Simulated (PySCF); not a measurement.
# AlH3S (SMILES [AlH2][SH]): levels of theory compared

Wanted: a comparison of 3 runs (PBE0/STO-6G, wB97X-V/STO-6G, CCSDT(Q)/STO-6G) of AlH3S. The job is set up through a Python script.

The calculation is run with PySCF 2.14.0.

3 further runs of the same task are left out: 3 set aside as unsound or not needed.

## 1. The system as given

AlH3S: 5 atoms, total charge 0, spin state singlet. As SMILES, `[AlH2][SH]`. The S2–H5 distance was set to 2.016 Å, away from the relaxed value. At this shape a bond of the SMILES string is far longer than usual.

Bond lengths: Al1–S2 2.181 Å, Al1–H3 1.579 Å, Al1–H4 1.581 Å. Angles: S2–Al1–H3 116.5°, S2–Al1–H4 118.9°, H3–Al1–H4 124.6°. A long bond or contact: S2–H5 2.016 Å.

## 2. The energy at PBE0/STO-6G (run 1)

Contents of input.py:

```python
from pyscf import gto, dft

molecule = gto.M(
    atom='''
Al    -1.031393    -0.379645     0.242093
S      0.713807    -0.658545     1.520393
H     -2.396993    -0.965545     0.774893
H     -0.856393     0.380555    -1.132607
H      1.959700     0.287800     0.249000
''',
    basis='sto-6g',
    max_memory=1860,
    verbose=4,
)

mf = dft.RKS(molecule, xc='pbe0')
mf.grids.level = 5
mf.conv_tol = 1e-10
mf.kernel()
if not mf.converged:
    mf = mf.newton().run(mf.mo_coeff, mf.mo_occ)

e_tot = mf.e_tot
print('Final energy', e_tot)
```

Started as:

```console
$ OMP_NUM_THREADS=1 python input.py
```

Standard output:

```text
PySCF version 2.14.0

[INPUT] num. atoms = 5
[INPUT] num. electrons = 32
[INPUT] charge = 0
[INPUT] spin (= nelec alpha-beta = 2S) = 0
[INPUT] symmetry False subgroup None
[INPUT] Mole.unit = angstrom
[INPUT] Symbol           X                Y                Z      unit          X                Y                Z       unit  Magmom
[INPUT]  1 Al    -1.031393000000  -0.379645000000   0.242093000000 AA   -1.949050296794  -0.717425074561   0.457489466674 Bohr   0.0
[INPUT]  2 S      0.713807000000  -0.658545000000   1.520393000000 AA    1.348899735797  -1.244469690702   2.873126371706 Bohr   0.0
[INPUT]  3 H     -2.396993000000  -0.965545000000   0.774893000000 AA   -4.529660292500  -1.824615610943   1.464335545843 Bohr   0.0
[INPUT]  4 H     -0.856393000000   0.380555000000  -1.132607000000 AA   -1.618348224995   0.719144725334  -2.140317036765 Bohr   0.0
[INPUT]  5 H      1.959700000000   0.287800000000   0.249000000000 AA    3.703296286310   0.543863178650   0.470541805017 Bohr   0.0

nuclear repulsion = 71.3286221232699
number of shells = 13
number of NR pGTOs = 126
number of NR cGTOs = 21
basis = sto-6g
ecp = {}

******** <class 'pyscf.dft.rks.RKS'> ********
method = RKS
initial guess = minao
damping factor = 0
level_shift factor = 0
DIIS = <class 'pyscf.scf.diis.CDIIS'>
diis_start_cycle = 1
diis_space = 8
diis_damp = 0
SCF conv_tol = 1e-10
SCF conv_tol_grad = None
SCF max_cycles = 50
direct_scf = True
direct_scf_tol = 1e-13
XC library pyscf.dft.libxc version 7.0.0
    S. Lehtola, C. Steigemann, M. J.T. Oliveira, and M. A.L. Marques.,  SoftwareX 7, 1–5 (2018)
XC functionals = pbe0
radial grids:
    Treutler-Ahlrichs [JCP 102, 346 (1995); DOI:10.1063/1.469408] (M4) radial grids

becke partition: Becke, JCP 88, 2547 (1988); DOI:10.1063/1.454033
pruning grids: <function nwchem_prune>
grids dens level: 5
symmetrized grids: False
atomic radii adjust function: <function treutler_atomic_radii_adjust>
small_rho_cutoff = 0
Set gradient conv threshold to 1e-05
Initial guess from minao.
tot grids = 156720
init E= -639.202302157072
  HOMO = -0.287787679691552  LUMO = -0.106077979393594  gap/eV = 4.94457
cycle= 1 E= -639.631806053168  delta_E= -0.43  |g|= 0.418  |ddm|=  2.4
  HOMO = -0.0215751532564584  LUMO = 0.0932923843544411  gap/eV = 3.12570
cycle= 2 E= -639.401592538715  delta_E= 0.23  |g|= 0.787  |ddm|= 2.22
  HOMO = -0.138465224091337  LUMO = 0.0386854366423107  gap/eV = 4.82052
cycle= 3 E= -639.726728377166  delta_E= -0.325  |g|= 0.0269  |ddm|= 1.51
  HOMO = -0.128706667075235  LUMO = 0.0556876834797487  gap/eV = 5.01763
cycle= 4 E= -639.727147111586  delta_E= -0.000419  |g|= 0.00638  |ddm|= 0.0851
  HOMO = -0.131664559987622  LUMO = 0.0529119492181544  gap/eV = 5.02258
cycle= 5 E= -639.727169977709  delta_E= -2.29e-05  |g|= 0.000871  |ddm|= 0.0159
  HOMO = -0.131520964057367  LUMO = 0.0527861943045329  gap/eV = 5.01525
cycle= 6 E= -639.727170354926  delta_E= -3.77e-07  |g|= 0.000375  |ddm|= 0.00259
  HOMO = -0.131506758308526  LUMO = 0.0528764634117967  gap/eV = 5.01732
cycle= 7 E= -639.727170448946  delta_E= -9.4e-08  |g|= 3.31e-05  |ddm|= 0.000878
  HOMO = -0.131495601880575  LUMO = 0.0528855093146982  gap/eV = 5.01727
cycle= 8 E= -639.727170449791  delta_E= -8.45e-10  |g|= 7.76e-06  |ddm|= 0.000112
  HOMO = -0.131493057449296  LUMO = 0.0528883653543564  gap/eV = 5.01727
cycle= 9 E= -639.727170449831  delta_E= -4e-11  |g|= 1.17e-06  |ddm|= 2.59e-05
  HOMO = -0.131493034642439  LUMO = 0.0528878760876795  gap/eV = 5.01726
Extra cycle  E= -639.727170449831  delta_E= 4.55e-13  |g|= 1.85e-06  |ddm|= 6.18e-06
converged SCF energy = -639.727170449831
Final energy -639.7271704498305
```

Run time: 2 s. Hardware: 1 thread of AMD EPYC 9R45 (Zen 5), shared host; peak memory 0.21 GiB.

## 3. The energy at wB97X-V/STO-6G (run 2)

Contents of input.py:

```python
from pyscf import gto, dft

molecule = gto.M(
    atom=[
    ('Al', (-1.031393, -0.379645, 0.242093)),
    ('S', (0.713807, -0.658545, 1.520393)),
    ('H', (-2.396993, -0.965545, 0.774893)),
    ('H', (-0.856393, 0.380555, -1.132607)),
    ('H', (1.959700, 0.287800, 0.249000)),
],
    basis='sto-6g',
    max_memory=1860,
    charge=0,
    verbose=3,
)

ks = dft.RKS(molecule, xc='wb97x-v')
ks.grids.level = 5
ks.conv_tol = 1e-10
ks.nlcgrids.level = 1
ks.kernel()
if not ks.converged:
    ks = ks.newton().run(ks.mo_coeff, ks.mo_occ)

energy = ks.e_tot
print('Final energy', energy)
```

Started as:

```console
$ OMP_NUM_THREADS=1 python input.py
```

Standard output:

```text
converged SCF energy = -639.87939637335
Final energy -639.8793963733503
```

It took 16 s on 1 thread of AMD EPYC 9R45 (Zen 5), shared host; peak memory 0.21 GiB.

## 4. A single-point energy at CCSDT(Q)/STO-6G (run 3)

Contents of input.py:

```python
from pyscf import gto, scf, cc

mol = gto.M(
    atom='''
Al      -1.031393      -0.379645       0.242093
S        0.713807      -0.658545       1.520393
H       -2.396993      -0.965545       0.774893
H       -0.856393       0.380555      -1.132607
H        1.959700       0.287800       0.249000
''',
    max_memory=1860,
    basis='sto-6g',
    charge=0,
    verbose=3,
)

myscf = scf.RHF(mol)
myscf.conv_tol = 1e-10
myscf.kernel()
if not myscf.converged:
    myscf = myscf.newton().run(myscf.mo_coeff, myscf.mo_occ)

mycc = cc.CCSDT(myscf, frozen=10)
mycc.kernel()
e_bracket, e_q = mycc.ccsdt_q()
e_final = mycc.e_tot + e_q
print('E = %.10f Eh' % e_final)
```

Started as:

```console
$ OMP_NUM_THREADS=1 python input.py
```

Standard output:

```text
converged SCF energy = -638.769144515434
_make_eris_incore_RCCSDT

WARN: A large `blksize` is being used, which may cause large memory consumption
      for storing contraction intermediates. If memory is sufficient, consider using
      `pyscf.cc.rccsdt_highm.RCCSDT` instead.

WARN: A large `blksize_oovv` is being used, which may cause large memory consumption
      for storing contraction intermediates. If memory is sufficient, consider using
      `pyscf.cc.rccsdt_highm.RCCSDT` instead.

WARN: A large `blksize_oooo` is being used, which may cause large memory consumption
      for storing contraction intermediates. If memory is sufficient, consider using
      `pyscf.cc.rccsdt_highm.RCCSDT` instead.

RCCSDT converged
E(RCCSDT) = -638.899468351108   E_corr = -0.1303238356741044
E_corr(same-spin) = -0.00475787806176593
E_corr(oppo-spin) = -0.125565957612339
_make_eris_incore_RCCSDT
E = -638.8996243755 Eh
```

It took 0.76 s on 1 thread of AMD EPYC 9R45 (Zen 5), shared host; peak memory 0.1 GiB.

## 5. Overview of the runs

```csv
run,level,nlc grid,integration grid,energy (Eh),dipole moment (D) of the reference,HOMO energy (eV),LUMO energy (eV),wall time
1,PBE0/STO-6G,–,5,-639.727170,0.96,-3.58,1.44,2 s
2,wB97X-V/STO-6G,1,5,-639.879396,1.18,-6.03,3.85,16 s
3,CCSDT(Q)/STO-6G,–,–,-638.899624,1.58,-6.87,5.95,0.76 s
```

## 6. What came out

| quantity | value |
| --- | --- |
| run 3: total energy | -638.89962 Eh |
| run 3: dipole moment (Hartree–Fock density) | 1.58 D |
| run 3: HOMO energy (Hartree–Fock orbitals) | -6.87 eV |
| run 3: LUMO energy (Hartree–Fock orbitals) | 5.95 eV |
| run 3: HOMO–LUMO gap (Hartree–Fock orbitals) | 12.82 eV |
| run 3: correlation energy (10 core orbitals frozen) | -130.5 mEh |
| run 3: T1 diagnostic | 0.018 |

What this shows: Totals of different functionals can't be ranked against each other. In runs 1, 2, 3 the basis is minimal, so the values are rough. All runs together took 19 s, the longest 16 s.
